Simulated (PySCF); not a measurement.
Diamond: Hartree–Fock at its full settings (correlation-consistent bases up to quadruple zeta, k-mesh extrapolated) and at cheaper ones, in a cell of 2 atoms.

```csv
level and setting,band gap (eV)
Hartree–Fock (PySCF),12.45
Hartree–Fock/6-31G* (PySCF),13.67
Hartree–Fock/GTH-DZVP (PySCF),13.95
```

Largest shifts from the full settings: band gap +1.50 eV (Hartree–Fock/GTH-DZVP), against a difference of +6.97 eV of the full result from the reference 5.48 eV (measured, low temperature, zero-point motion not removed; as tabulated in arXiv:1206.3780).

The gaps aren't taken at the same points: the full result is for the conduction-band minimum between Γ and X, reached by a shift of −0.64 eV taken from PBE, while the two cheaper ones are gaps from Γ to X itself. From Γ to X the full settings give 13.10 eV, so a good part of the shift above comes from the choice of band edge and not from the cheaper settings.

The full settings aren't shown to be converged themselves.

Cells: Hartree–Fock at the measured cell; Hartree–Fock/6-31G* at the measured cell; Hartree–Fock/GTH-DZVP at the measured cell.

Run with cheap settings on purpose, which may leave them unconverged: Hartree–Fock/6-31G* (all electrons) and Hartree–Fock/GTH-DZVP (GTH-PADE pseudopotentials, made for LDA), both on a 4×4×4 k-mesh without extrapolation. The full settings use GTH pseudopotentials made for Hartree–Fock. The shifts thus mix the effects of basis, k-mesh and core treatment.
